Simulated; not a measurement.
# B₂H₂ (triplet): the correlation ladder at distance B1–B2 = 4.225 Å, 6-31G

Aim: climb from Hartree-Fock through coupled cluster and multireference methods for B₂H₂ (triplet) at one geometry and basis, and see what each rung misses.

Computed with an electronic-structure code, Gaussian basis. Level: 6-31G, core rule «outside noble gas», up to 2 orbitals frozen.

Plan: UHF; CCSD(T) on ROHF; CCSD(T) on UHF; BCCD(T) on ROHF; CISD; CCSDT(Q) on ROHF; CCSDT(Q) on UHF; CISDTQ; CASSCF and MRCISD+Q, 4 electrons in 4 orbitals; CASSCF and NEVPT2, 4 electrons in 4 orbitals; CASSCF and MRCISD+Q, 8 electrons in 10 orbitals; CASSCF and NEVPT2, 8 electrons in 10 orbitals; Full CI.

11 further runs of the same task are left out: 10 that didn't finish, 1 set aside as unsound or not needed.

## 1. What is computed

The geometry derives from a PBE0/def2-TZVP stationary point (not a proven minimum). One bond is set to the value named and the two fragments are kept rigid.

4 atoms, charge 0, spin multiplicity 3.

Atoms are counted from 1 here; the program's logs count them from 0.

Bond lengths: B1–H3 1.197 Å, B1–H4 1.197 Å. Angles: H3–B1–H4 122.2°.

Coordinates:

```xyz
4
B2H2
B     0.00000    0.00000    1.88302
B     0.00000    0.00000   -2.34198
H     0.00000    1.04787    2.46138
H     0.00000   -1.04787    2.46138
```

In the tables R marks a restricted open-shell determinant and U an unrestricted one; 'valence' is the active space of 8 electrons in 10 orbitals; 'pair' is the active space of 4 electrons in 4 orbitals; energies count from the table's Hartree-Fock row.

## 2. UHF

in.yaml reads:

```yaml
crystal:
  periodic: [false, false, false]
  atoms:
    - {symbol: B, position_ang: [0.000000, 0.000000, 1.883019]}
    - {symbol: B, position_ang: [0.000000, 0.000000, -2.341981]}
    - {symbol: H, position_ang: [0.000000, 1.047868, 2.461381]}
    - {symbol: H, position_ang: [0.000000, -1.047868, 2.461381]}
basis:
  gaussian: {orbitals: 6-31G}
magnetization: {spin_polarized: true, initial_magnetization: 2}
hamiltonian: {xc: hf}
output: {orbitals: {seedname: orbitals}}
```

Started as:

```bash
$ dft run in.yaml --threads 1 --pin off --events-out ev --progress --plain --max-ram 2393MiB
```

Output:

```text
Functional definition: HF
  name "HF"
  cite "Fock, Z. Phys. 61, 126 (1930) doi:10.1007/BF01340294"
  parent pbe
  exchange = exact_x
  correlation = 0
316 factors; integrals over basis functions are off by at most 2.7e-4 eV
mean field evaluation 1: about -1360.8910 eV, gradient 1.1e1 eV
mean field evaluation 2: about -1360.8910 eV, gradient 1.1e1 eV
mean field evaluation 4: about -1365.7887 eV, gradient 8.8e0 eV
mean field evaluation 8: about -1367.6132 eV, gradient 1.4e-1 eV
mean field evaluation 16: about -1367.6124 eV, gradient 6.0e-6 eV
mean field evaluation 32: about -1367.5867 eV, gradient 2.3e-1 eV
mean field evaluation 64: about -1367.5508 eV, gradient 1.8e0 eV
mean field evaluation 96: about -1367.6086 eV, gradient 3.2e-3 eV
mean field evaluation 128: about -1365.5000 eV, gradient 3.4e-1 eV
mean field evaluation 160: about -1367.5590 eV, gradient 2.3e-4 eV
mean field evaluation 192: about -1367.6124 eV, gradient 2.1e-4 eV
mean field -1367.61237333 eV, -50.2588277189 hartree, gradient 6.0e-6 eV, S^2 2.002490; 6 other end points of the search recorded, 0 dependent functions left out
reference -1367.61237333 eV, -50.2588277189 hartree; 7, 5 occupied and 15, 17 virtual orbitals, 316 factors
Total energy: -1367.61237333 eV, -50.2588277189 hartree
```

Run time: 0.3 s. Hardware: 1 thread of Arm Neoverse V1, shared host.

From the report: ⟨S²⟩ of the determinant 2.002 (pure triplet: 2.00).

## 3. CCSD(T) on ROHF

in.yaml, as its differences from that of step 2:

```diff
@@ -9,4 +9,3 @@
   gaussian: {orbitals: 6-31G}
-magnetization: {spin_polarized: true, initial_magnetization: 2}
-hamiltonian: {xc: hf}
-output: {orbitals: {seedname: orbitals}}
+magnetization: {spin_polarized: false, initial_magnetization: 2}
+correlation: {method: ccsd_t, electrons: outside_noble_gas}
```

Launched as before.

Output, cut to the lines that bear on the results:

```text
Functional definition: HF
  name "HF"
  cite "Fock, Z. Phys. 61, 126 (1930) doi:10.1007/BF01340294"
  parent pbe
[...]
316 factors; integrals over basis functions are off by at most 2.7e-4 eV
[...]
mean field -1367.59579814 eV, -50.2582185920 hartree, gradient 5.4e-10 eV, S^2 2.000000; 16 other end points of the search recorded, 0 dependent functions left out
[...]
determinant -1367.59579814 eV, -50.2582185920 hartree, with singles and doubles -1370.19916434 eV, -50.3538905352 hartree
determinant -1367.59207065 eV, -50.2580816094 hartree, with singles and doubles -1370.19566478 eV, -50.3537619288 hartree
determinant -1367.54207526 eV, -50.2562443126 hartree, with singles and doubles -1370.14284575 eV, -50.3518208650 hartree
determinant -1365.98598419 eV, -50.1990590205 hartree, with singles and doubles -1368.84228871 eV, -50.3040262754 hartree
[...]
determinant -1365.90012500 eV, -50.1959037535 hartree, with singles and doubles -1368.75204290 eV, -50.3007098032 hartree
determinant -1367.59579814 eV, -50.2582185920 hartree, with singles and doubles -1370.19973305 eV, -50.3539114347 hartree
determinant -1367.59207065 eV, -50.2580816094 hartree, with singles and doubles -1370.19617263 eV, -50.3537805920 hartree
determinant -1367.54207526 eV, -50.2562443126 hartree, with singles and doubles -1370.14344843 eV, -50.3518430131 hartree
2 core orbitals not correlated: weight in the atoms' cores, before any rotation towards them, 1.000 or more for the frozen orbitals, at most 0.000 for the correlated occupied ones
reference -1367.59579814 eV, -50.2582185920 hartree; 5, 3 occupied and 15, 17 virtual orbitals, 316 factors
second order -1.68691701 eV of doubles, -0.00873412 eV of singles
cycle   1  -2.60393236 eV  change    2.5e-6 eV  update   4.3e-6
perturbative correction -0.02578120 eV, -0.0009474415 hartree
Total energy: -1370.22551169 eV, -50.3548587826 hartree
```

Run time: 1.4 s. Hardware: 1 thread of Arm Neoverse V1, shared host.

From the report: correlation -2.6297 eV; T1 0.008; largest double amplitude 0.15.

## 4. CCSD(T) on UHF

in.yaml, as its differences from that of step 3:

```diff
@@ -9,3 +9,3 @@
   gaussian: {orbitals: 6-31G}
-magnetization: {spin_polarized: false, initial_magnetization: 2}
+magnetization: {spin_polarized: true, initial_magnetization: 2}
 correlation: {method: ccsd_t, electrons: outside_noble_gas}
```

The command is unchanged.

Output, cut to the lines that bear on the results:

```text
Functional definition: HF
  name "HF"
  cite "Fock, Z. Phys. 61, 126 (1930) doi:10.1007/BF01340294"
  parent pbe
[...]
316 factors; integrals over basis functions are off by at most 2.7e-4 eV
[...]
mean field -1367.61237333 eV, -50.2588277189 hartree, gradient 2.4e-6 eV, S^2 2.002490; 22 other end points of the search recorded, 0 dependent functions left out
determinant -1367.61237333 eV, -50.2588277189 hartree, with singles and doubles -1370.19899106 eV, -50.3538841671 hartree
determinant -1367.60862669 eV, -50.2586900324 hartree, with singles and doubles -1370.19547724 eV, -50.3537550369 hartree
determinant -1367.55904545 eV, -50.2568679555 hartree, with singles and doubles -1370.14269629 eV, -50.3518153725 hartree
determinant -1366.09628081 eV, -50.2031123464 hartree, with singles and doubles -1368.84237078 eV, -50.3040292915 hartree
[...]
determinant -1365.50362263 eV, -50.1813325602 hartree, with singles and doubles -1367.10229260 eV, -50.2400825980 hartree
determinant -1367.61237333 eV, -50.2588277189 hartree, with singles and doubles -1370.19960590 eV, -50.3539067623 hartree
determinant -1367.60862669 eV, -50.2586900324 hartree, with singles and doubles -1370.19604929 eV, -50.3537760591 hartree
determinant -1367.55904545 eV, -50.2568679555 hartree, with singles and doubles -1370.14331367 eV, -50.3518380608 hartree
2 core orbitals not correlated: weight in the atoms' cores, before any rotation towards them, 1.000 or more for the frozen orbitals, at most 0.000 for the correlated occupied ones
reference -1367.61237333 eV, -50.2588277189 hartree; 5, 3 occupied and 15, 17 virtual orbitals, 316 factors
second order -1.68375311 eV of doubles, -0.00000000 eV of singles
cycle   1  -2.58723360 eV  change   -1.0e-6 eV  update   5.8e-6
perturbative correction -0.02590592 eV, -0.0009520248 hartree
Total energy: -1370.22551284 eV, -50.3548588248 hartree
```

Wall time 1.5 s (1 thread of Arm Neoverse V1, shared host).

From the report: ⟨S²⟩ of the determinant 2.002 (pure triplet: 2.00); correlation -2.6131 eV; T1 0.006; largest double amplitude 0.15.

## 5. BCCD(T) on ROHF

in.yaml, as its differences from that of step 4:

```diff
@@ -9,3 +9,3 @@
   gaussian: {orbitals: 6-31G}
-magnetization: {spin_polarized: true, initial_magnetization: 2}
-correlation: {method: ccsd_t, electrons: outside_noble_gas}
+magnetization: {spin_polarized: false, initial_magnetization: 2}
+correlation: {method: bccd_t, electrons: outside_noble_gas}
```

Launched as before.

Output, cut to the lines that bear on the results:

```text
Functional definition: HF
  name "HF"
  cite "Fock, Z. Phys. 61, 126 (1930) doi:10.1007/BF01340294"
  parent pbe
[...]
316 factors; integrals over basis functions are off by at most 2.7e-4 eV
[...]
mean field -1367.59579814 eV, -50.2582185920 hartree, gradient 5.4e-10 eV, S^2 2.000000; 16 other end points of the search recorded, 0 dependent functions left out
[...]
determinant -1367.59579814 eV, -50.2582185920 hartree, with singles and doubles -1370.19916434 eV, -50.3538905352 hartree
determinant -1367.59207065 eV, -50.2580816094 hartree, with singles and doubles -1370.19566478 eV, -50.3537619288 hartree
determinant -1367.54207526 eV, -50.2562443126 hartree, with singles and doubles -1370.14284575 eV, -50.3518208650 hartree
determinant -1365.98598419 eV, -50.1990590205 hartree, with singles and doubles -1368.84228871 eV, -50.3040262754 hartree
[...]
determinant -1365.90012500 eV, -50.1959037535 hartree, with singles and doubles -1368.75204290 eV, -50.3007098032 hartree
determinant -1367.59579814 eV, -50.2582185920 hartree, with singles and doubles -1370.19973305 eV, -50.3539114347 hartree
determinant -1367.59207065 eV, -50.2580816094 hartree, with singles and doubles -1370.19617263 eV, -50.3537805920 hartree
determinant -1367.54207526 eV, -50.2562443126 hartree, with singles and doubles -1370.14344843 eV, -50.3518430131 hartree
2 core orbitals not correlated: weight in the atoms' cores, before any rotation towards them, 1.000 or more for the frozen orbitals, at most 0.000 for the correlated occupied ones
reference -1367.59579814 eV, -50.2582185920 hartree; 5, 3 occupied and 15, 17 virtual orbitals, 316 factors
second order -1.68691701 eV of doubles, -0.00873412 eV of singles
cycle   1  -2.60431046 eV  change   -3.8e-4 eV  update   1.3e-3
[...]
cycle   7  -2.60387775 eV  change   -3.3e-7 eV  update   8.5e-6
perturbative correction -0.02581911 eV, -0.0009488348 hartree
Total energy: -1370.22549501 eV, -50.3548581693 hartree
```

It took 1.5 s on 1 thread of Arm Neoverse V1, shared host.

From the report: correlation -2.6297 eV; largest double amplitude 0.15.

## 6. CISD

in.yaml, as its differences from that of step 5:

```diff
@@ -10,2 +10,2 @@
 magnetization: {spin_polarized: false, initial_magnetization: 2}
-correlation: {method: bccd_t, electrons: outside_noble_gas}
+correlation: {active_space: {ras: {orbitals: [3, 2, 15], electrons: 8, max_holes: 2, max_particles: 2}, fixed_orbitals: true}}
```

Same command.

Output:

```text
Functional definition: HF
  name "HF"
  cite "Fock, Z. Phys. 61, 126 (1930) doi:10.1007/BF01340294"
  parent pbe
  exchange = exact_x
  correlation = 0
316 factors; integrals over basis functions are off by at most 2.7e-4 eV
mean field evaluation 1: about -1361.0684 eV, gradient 1.4e1 eV
mean field evaluation 2: about -1361.0673 eV, gradient 1.4e1 eV
mean field evaluation 4: about -1358.7756 eV, gradient 2.0e1 eV
mean field evaluation 8: about -1365.9744 eV, gradient 1.5e0 eV
mean field evaluation 16: about -1366.1273 eV, gradient 9.7e-1 eV
mean field evaluation 32: about -1367.5958 eV, gradient 1.2e-4 eV
mean field evaluation 64: about -1367.5957 eV, gradient 3.8e-2 eV
mean field evaluation 96: about -1367.5701 eV, gradient 2.2e-1 eV
mean field evaluation 128: about -1367.5434 eV, gradient 2.9e-3 eV
mean field -1367.59579814 eV, -50.2582185920 hartree, gradient 5.4e-10 eV, S^2 2.000000; 14 other end points of the search recorded, 0 dependent functions left out
reference -1367.59579814 eV, -50.2582185920 hartree; 7, 5 occupied and 15, 17 virtual orbitals, 316 factors
state -1370.06970589 eV, -50.3491330248 hartree
Total energy: -1370.06970589 eV, -50.3491330248 hartree
```

Run time: 0.84 s. Hardware: 1 thread of Arm Neoverse V1, shared host.

From the report: 5,142 determinants.

## 7. CCSDT(Q) on ROHF

in.yaml, as its differences from that of step 6:

```diff
@@ -10,2 +10,2 @@
 magnetization: {spin_polarized: false, initial_magnetization: 2}
-correlation: {active_space: {ras: {orbitals: [3, 2, 15], electrons: 8, max_holes: 2, max_particles: 2}, fixed_orbitals: true}}
+correlation: {method: ccsdt_q, electrons: outside_noble_gas}
```

The command is unchanged.

Output, cut to the lines that bear on the results:

```text
Functional definition: HF
  name "HF"
  cite "Fock, Z. Phys. 61, 126 (1930) doi:10.1007/BF01340294"
  parent pbe
[...]
492 factors; integrals over basis functions are off by at most 1.0e-7 eV
[...]
mean field -1367.59581023 eV, -50.2582190361 hartree, gradient 3.8e-7 eV, S^2 2.000000; 16 other end points of the search recorded, 0 dependent functions left out
[...]
determinant -1367.59581023 eV, -50.2582190361 hartree, with singles and doubles -1370.19918376 eV, -50.3538912487 hartree
determinant -1367.59207782 eV, -50.2580818726 hartree, with singles and doubles -1370.19567900 eV, -50.3537624513 hartree
determinant -1367.54209782 eV, -50.2562451416 hartree, with singles and doubles -1370.14287600 eV, -50.3518219770 hartree
determinant -1365.98599937 eV, -50.1990595783 hartree, with singles and doubles -1368.84230409 eV, -50.3040268406 hartree
[...]
determinant -1365.90013331 eV, -50.1959040588 hartree, with singles and doubles -1368.75205441 eV, -50.3007102261 hartree
determinant -1367.59581023 eV, -50.2582190361 hartree, with singles and doubles -1370.19975256 eV, -50.3539121519 hartree
determinant -1367.59207782 eV, -50.2580818726 hartree, with singles and doubles -1370.19618629 eV, -50.3537810938 hartree
determinant -1367.54209782 eV, -50.2562451416 hartree, with singles and doubles -1370.14347798 eV, -50.3518440991 hartree
2 core orbitals not correlated: weight in the atoms' cores, before any rotation towards them, 1.000 or more for the frozen orbitals, at most 0.000 for the correlated occupied ones
reference -1367.59581023 eV, -50.2582190361 hartree; 5, 3 occupied and 15, 17 virtual orbitals, 492 factors
second order -1.68694783 eV of doubles, -0.00873381 eV of singles
cycle   1  -2.23608460 eV  change   -5.4e-1 eV  update   7.3e-2
[...]
cycle  31  -2.64183784 eV  change   -3.8e-8 eV  update   5.4e-7
perturbative correction -0.00027014 eV, -0.0000099276 hartree
Total energy: -1370.23791821 eV, -50.3553147136 hartree
```

Run time: 4.7 s. Hardware: 1 thread of Arm Neoverse V1, shared host.

From the report: correlation -2.6421 eV; T1 0.008; largest double amplitude 0.15.

## 8. CCSDT(Q) on UHF

in.yaml, as its differences from that of step 7:

```diff
@@ -9,3 +9,3 @@
   gaussian: {orbitals: 6-31G}
-magnetization: {spin_polarized: false, initial_magnetization: 2}
+magnetization: {spin_polarized: true, initial_magnetization: 2}
 correlation: {method: ccsdt_q, electrons: outside_noble_gas}
```

Same command.

Output, cut to the lines that bear on the results:

```text
Functional definition: HF
  name "HF"
  cite "Fock, Z. Phys. 61, 126 (1930) doi:10.1007/BF01340294"
  parent pbe
[...]
492 factors; integrals over basis functions are off by at most 1.0e-7 eV
[...]
mean field -1367.61238479 eV, -50.2588281402 hartree, gradient 2.4e-6 eV, S^2 2.002490; 21 other end points of the search recorded, 0 dependent functions left out
determinant -1367.61238479 eV, -50.2588281402 hartree, with singles and doubles -1370.19901069 eV, -50.3538848887 hartree
determinant -1367.60863333 eV, -50.2586902764 hartree, with singles and doubles -1370.19549126 eV, -50.3537555518 hartree
determinant -1367.55906736 eV, -50.2568687605 hartree, with singles and doubles -1370.14272604 eV, -50.3518164659 hartree
determinant -1366.09629396 eV, -50.2031128297 hartree, with singles and doubles -1368.84238675 eV, -50.3040298785 hartree
[...]
determinant -1365.50361991 eV, -50.1813324600 hartree, with singles and doubles -1367.10229324 eV, -50.2400826215 hartree
determinant -1367.61238479 eV, -50.2588281402 hartree, with singles and doubles -1370.19962524 eV, -50.3539074730 hartree
determinant -1367.60863333 eV, -50.2586902764 hartree, with singles and doubles -1370.19606322 eV, -50.3537765710 hartree
determinant -1367.55906736 eV, -50.2568687605 hartree, with singles and doubles -1370.14334334 eV, -50.3518391511 hartree
2 core orbitals not correlated: weight in the atoms' cores, before any rotation towards them, 1.000 or more for the frozen orbitals, at most 0.000 for the correlated occupied ones
reference -1367.61238479 eV, -50.2588281402 hartree; 5, 3 occupied and 15, 17 virtual orbitals, 492 factors
second order -1.68378410 eV of doubles, -0.00000000 eV of singles
cycle   1  -2.21969337 eV  change   -5.4e-1 eV  update   7.3e-2
[...]
cycle  23  -2.62544714 eV  change   -2.6e-8 eV  update   9.0e-7
perturbative correction -0.00027083 eV, -0.0000099528 hartree
Total energy: -1370.23810276 eV, -50.3553214956 hartree
```

Run time: 4.3 s. Hardware: 1 thread of Arm Neoverse V1, shared host.

From the report: ⟨S²⟩ of the determinant 2.002 (pure triplet: 2.00); correlation -2.6257 eV; T1 0.006; largest double amplitude 0.15.

## 9. CISDTQ

in.yaml, as its differences from that of step 8:

```diff
@@ -9,3 +9,3 @@
   gaussian: {orbitals: 6-31G}
-magnetization: {spin_polarized: true, initial_magnetization: 2}
-correlation: {method: ccsdt_q, electrons: outside_noble_gas}
+magnetization: {spin_polarized: false, initial_magnetization: 2}
+correlation: {active_space: {ras: {orbitals: [3, 2, 15], electrons: 8, max_holes: 4, max_particles: 4}, fixed_orbitals: true}}
```

Same command.

Output:

```text
Functional definition: HF
  name "HF"
  cite "Fock, Z. Phys. 61, 126 (1930) doi:10.1007/BF01340294"
  parent pbe
  exchange = exact_x
  correlation = 0
316 factors; integrals over basis functions are off by at most 2.7e-4 eV
mean field evaluation 1: about -1361.0684 eV, gradient 1.4e1 eV
mean field evaluation 2: about -1361.0673 eV, gradient 1.4e1 eV
mean field evaluation 4: about -1358.7756 eV, gradient 2.0e1 eV
mean field evaluation 8: about -1365.9744 eV, gradient 1.5e0 eV
mean field evaluation 16: about -1366.1273 eV, gradient 9.7e-1 eV
mean field evaluation 32: about -1367.5958 eV, gradient 1.2e-4 eV
mean field evaluation 64: about -1367.5957 eV, gradient 3.8e-2 eV
mean field evaluation 96: about -1367.5701 eV, gradient 2.2e-1 eV
mean field evaluation 128: about -1367.5434 eV, gradient 2.9e-3 eV
mean field -1367.59579814 eV, -50.2582185920 hartree, gradient 5.4e-10 eV, S^2 2.000000; 14 other end points of the search recorded, 0 dependent functions left out
reference -1367.59579814 eV, -50.2582185920 hartree; 7, 5 occupied and 15, 17 virtual orbitals, 316 factors
state -1370.23353766 eV, -50.3551537314 hartree
Total energy: -1370.23353766 eV, -50.3551537314 hartree
```

It took 6 s on 1 thread of Arm Neoverse V1, shared host.

From the report: 486,402 determinants.

## 10. CASSCF and MRCISD+Q, 4 electrons in 4 orbitals

in.yaml, as its differences from that of step 9:

```diff
@@ -10,2 +10,2 @@
 magnetization: {spin_polarized: false, initial_magnetization: 2}
-correlation: {active_space: {ras: {orbitals: [3, 2, 15], electrons: 8, max_holes: 4, max_particles: 4}, fixed_orbitals: true}}
+correlation: {method: fic_mrcisd_q, electrons: outside_noble_gas, active_space: {window: {electrons: 4, orbitals: 4}}}
```

Same command.

Output, cut to the lines that bear on the results:

```text
Functional definition: HF
  name "HF"
  cite "Fock, Z. Phys. 61, 126 (1930) doi:10.1007/BF01340294"
  parent pbe
[...]
316 factors; integrals over basis functions are off by at most 2.7e-4 eV
[...]
mean field -1367.59579814 eV, -50.2582185920 hartree, gradient 2.1e-6 eV, S^2 2.000000; 14 other end points of the search recorded, 0 dependent functions left out
reference -1367.59579814 eV, -50.2582185920 hartree; 7, 5 occupied and 15, 17 virtual orbitals, 316 factors
state -1368.09830777 eV, -50.2766854803 hartree
contracted CI cycle   1: correlation 0.00000000 eV, 0.0000000000 hartree, residual 9.38e0 eV
contracted CI cycle   2: correlation -1.89090587 eV, -0.0694895092 hartree, residual 1.87e0 eV
contracted CI cycle   3: correlation -2.00869165 eV, -0.0738180566 hartree, residual 6.80e-1 eV
contracted CI cycle   4: correlation -2.02155584 eV, -0.0742908069 hartree, residual 2.27e-1 eV
contracted CI cycle   5: correlation -2.02269532 eV, -0.0743326820 hartree, residual 5.72e-2 eV
contracted CI cycle   6: correlation -2.02276177 eV, -0.0743351240 hartree, residual 1.68e-2 eV
contracted CI cycle   7: correlation -2.02277220 eV, -0.0743355071 hartree, residual 1.03e-2 eV
contracted CI cycle   8: correlation -2.02277743 eV, -0.0743356994 hartree, residual 9.77e-3 eV
contracted CI cycle   9: correlation -2.02278094 eV, -0.0743358286 hartree, residual 5.44e-3 eV
contracted CI cycle  10: correlation -2.02278184 eV, -0.0743358617 hartree, residual 2.19e-3 eV
contracted CI cycle  11: correlation -2.02278196 eV, -0.0743358658 hartree, residual 8.48e-4 eV
state -1368.09830777 eV, -50.2766854803 hartree; corrected -1370.24431454 eV, -50.3555497742 hartree
Total energy: -1370.24431454 eV, -50.3555497742 hartree
```

Wall time 1.3 s (1 thread of Arm Neoverse V1, shared host).

From the report: 8 determinants; active occupations 1.93, 1.00, 1.00, 0.07.

[end of part 1 of 2]
